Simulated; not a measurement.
# CHSi2 (doublet): trial inputs and their diagnosis

2 inputs are run for CHSi2 (doublet) as typed; the log has to tell whether the result can be used and what must change.

Computed with an electronic-structure code, Gaussian basis. Level: the settings change from run to run.

16 further runs of the same task are left out: 8 that didn't finish, 8 set aside as unsound or not needed. Runs told in other sessions of the task aren't counted.

## Step 1: The system

The geometry is a PBE0/def2-TZVP stationary point (not a proven minimum).

4 atoms, charge 0, spin multiplicity 2.

Atoms are counted from 1 here; the program's logs count them from 0.

Bond lengths: C1–Si2 1.725 Å, C1–Si3 1.746 Å, Si2–Si3 2.432 Å, Si2–H4 1.504 Å. Angles: Si2–C1–Si3 89.0°, C1–Si2–Si3 45.9°, C1–Si2–H4 124.2°, Si3–Si2–H4 170.0°, C1–Si3–Si2 45.2°.

## Step 2: Attempt 1

File in.yaml:

```yaml
crystal:
  periodic: [false, false, false]
  atoms:
    - {symbol: C, position_ang: [0.000000, -1.019685, -0.022090]}
    - {symbol: Si, position_ang: [0.000000, 0.224506, 1.173019]}
    - {symbol: Si, position_ang: [0.000000, 0.212592, -1.258864]}
    - {symbol: H, position_ang: [0.000000, -0.028750, 2.655246]}
basis:
  gaussian: {orbitals: STO-3G}
magnetization: {spin_polarized: false, initial_magnetization: 1}
correlation: {method: fic_nevpt4_sd, electrons: outside_noble_gas, active_space: {window: {electrons: 1, orbitals: 2}, states: [{multiplicity: 2, weights: [1, 1, 1]}]}}
accuracy: high
```

Command:

```console
> dft run in.yaml --threads 1 --pin off --events-out ev --progress --plain --max-ram 2393MiB
```

Output:

```text
Functional definition: HF
  name "HF"
  cite "Fock, Z. Phys. 61, 126 (1930) doi:10.1007/BF01340294"
  parent pbe
  exchange = exact_x
  correlation = 0
446 factors; integrals over basis functions are off by at most 5.1e-9 eV
mean field evaluation 1: about -16567.3362 eV, gradient 2.5e1 eV
mean field evaluation 2: about -16567.3630 eV, gradient 2.5e1 eV
mean field evaluation 4: about -16569.9951 eV, gradient 1.9e0 eV
mean field evaluation 8: about -16570.3021 eV, gradient 3.7e-1 eV
mean field evaluation 16: about -16570.3057 eV, gradient 2.0e-8 eV
mean field evaluation 32: about -16562.3169 eV, gradient 7.6e-1 eV
mean field evaluation 64: about -16570.2304 eV, gradient 2.1e0 eV
mean field evaluation 96: about -16562.3246 eV, gradient 1.2e-8 eV
mean field -16570.30573876 eV, -608.9475041427 hartree, gradient 2.0e-8 eV, S^2 0.750000; 8 other end points of the search recorded, 0 dependent functions left out
reference -16570.30573876 eV, -608.9475041427 hartree; 18, 17 occupied and 6, 7 virtual orbitals, 446 factors
Error: 3 states are sought, and the space of determinants holds 2 states of this symmetry and spin
```

Wall time 0.45 s (1 thread of Arm Neoverse V2, shared host).

What is wrong: The run stopped with an error. It says: «3 states are sought, and the space of determinants holds 2 states of this symmetry and spin». Cure: ask for fewer states or enlarge the space.

## Step 3: Attempt 2

File in.yaml:

```yaml
crystal:
  periodic: [false, false, false]
  atoms:
    - {symbol: C, position_ang: [0.000000, -1.019685, -0.022090]}
    - {symbol: Si, position_ang: [0.000000, 0.224506, 1.173019]}
    - {symbol: Si, position_ang: [0.000000, 0.212592, -1.258864]}
    - {symbol: H, position_ang: [0.000000, -0.028750, 2.655246]}
basis:
  gaussian: {orbitals: STO-3G}
magnetization: {spin_polarized: false, initial_magnetization: 1}
hamiltonian: {xc: {name: PBE}}
correlation: {method: caspt2, electrons: all}
scf: {lower_state_search: off}
```

The command is unchanged.

Output:

```text
Error: YAML parse error: error: line 12 column 23: unknown variant `caspt2`, expected one of mp2, rpa, ccsd, ccsd_t, bccd, bccd_t, ccsdt, ccsdt_q, ccsdt_q_b, ccsdtq, fci, sc_nevpt2, fic_nevpt4_sd, fic_mrcisd_q, fic_mrcisd_q_relaxed
  --> <input>:12:23
   |
10 | magnetization: {spin_polarized: false, initial_magnetization: 1}
11 | hamiltonian: {xc: {name: PBE}}
12 | correlation: {method: caspt2, electrons: all}
   |                       ^ unknown variant `caspt2`, expected one of mp2, rpa, ccsd, ccsd_t, bccd, bccd_t, ccsdt, ccsdt_q, ccsdt_q_b, ccsdtq, fci, sc_nevpt2, fic_nevpt4_sd, fic_mrcisd_q, fic_mrcisd_q_relaxed
13 | scf: {lower_state_search: off}
   |
```

It took 0.03 s on 1 thread of Arm Neoverse V2, shared host.

Diagnosis: The run was refused. The method's name isn't one that the program knows. To mend it, name one from the list in the message.

## Step 4: How the runs ended

```tsv
attempt	level	ended	cause	time
1	NEVPT4(SD)(1,2)/STO-3G	stopped by an error	3 states are sought, and the space of determinants holds 2 states of this symmetry and spin	0.45 s
2	'caspt2'/STO-3G	refused	the method's name isn't one that the program knows	0.03 s
```

1 stopped by an error, 1 refused.
